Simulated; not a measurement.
Q: SnSe2 (CdI2 type, space group No. 164) is relaxed with the unnamed program at the r²SCAN level (PAW). What lattice parameters of the conventional cell result?

A: a = 3.841 Å, c = 6.527 Å.

Q: Give the free coordinates with the occupied sites.

A: In one choice of origin and axes:

| atom | site | symmetry | x | y | z |
|---|---|---|---|---|---|
| Sn | 1a | -3m. | 0.0000 | 0.0000 | 0.0000 |
| Se | 2d | 3m. | 0.3333 | 0.6667 | 0.2411 |

Q: Is it a metal or does it have a gap at this level?

A: A gap of 0.99 eV, indirect.

Measured, for comparison: gap (eV) 0.98 [indirect; temperature not stated; as given in Joseph M. Gonzalez, Ivan I. Oleynik, Physical review. B. (2016), arXiv:1609.04381] against 0.99 (no spin–orbit coupling); c (Å) 6.140 [temperature not stated; as given in Joseph M. Gonzalez, Ivan I. Oleynik, Physical review. B. (2016), arXiv:1609.04381] against 6.527. The calculation is for a static lattice.

Space group P-3m1 (CdI2 type). The cell was relaxed with r²SCAN under the symmetry of its start. A crystal of weakly bound layers computed without a dispersion correction: the cell and the soft elastic constants depend strongly on that. Scalar-relativistic: spin–orbit coupling is off unless named, which matters more the heavier the elements.

Potentials: the later of the program's two PAW sets.
